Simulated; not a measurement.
We consider antifluorite Mg2Si, described by r²SCAN+rVV10 (plane waves, PAW).

Numerical settings: plane-wave cutoff 560 eV, 10×10×10 k mesh, Fermi–Dirac smearing 0.01 eV, scalar-relativistic PAW data made under PBE.

Pressure at four volumes; x = ln(V/21.112 Å³). One pressure is withheld.

```
V (Å³/atom)        x  P (GPa)
-----------  -------  -------
19.845       -0.0619        ?
20.268       -0.0408     2.61
21.112        0.0000     0.01
22.379        0.0583    -3.05
```

Question: Pass a parabola P(x) through the three rows shown, estimate the bulk modulus and its pressure derivative near zero pressure, and predict the withheld pressure.

Answer: Slopes between the rows: (0.01 − (2.61))/(0.0000 − (-0.0408)) = -63.73 and (-3.05 − (0.01))/(0.0583 − (0.0000)) = -52.49 GPa. Their difference over the span 0.0991 is c = 11.24/0.0991 = 113.4 GPa, so P(x) = 2.61 + (-63.73)(x − (-0.0408)) + 113.4 (x − (-0.0408))(x − (0.0000)). At the middle row B = −dP/dx = −[-63.73 + 113.4 × 0.0408] = 59.1 GPa, and B′ = dB/dP = 2c/B = 3.8. At x = -0.0619 the parabola gives 4.10 GPa; the run gives 4.12 GPa. The Birch–Murnaghan fit to the energies at all volumes has B0 = 58.8 GPa and B′ = 4.0.

Measured, for comparison: bulk modulus 55 GPa (temperature not stated, no zero-point or thermal correction, our sources range from 47.0 to 55.0; as tabulated in Råsander and Moram (2015), arXiv:1505.02379). Computed (rounded) less measured: bulk modulus not scored (sources differ). A static lattice is as a rule a little smaller and stiffer than an uncorrected measurement, which narrows the difference in the bulk modulus and would widen misses of the other sign.

The program is a quantum-chemistry and plane-wave code.
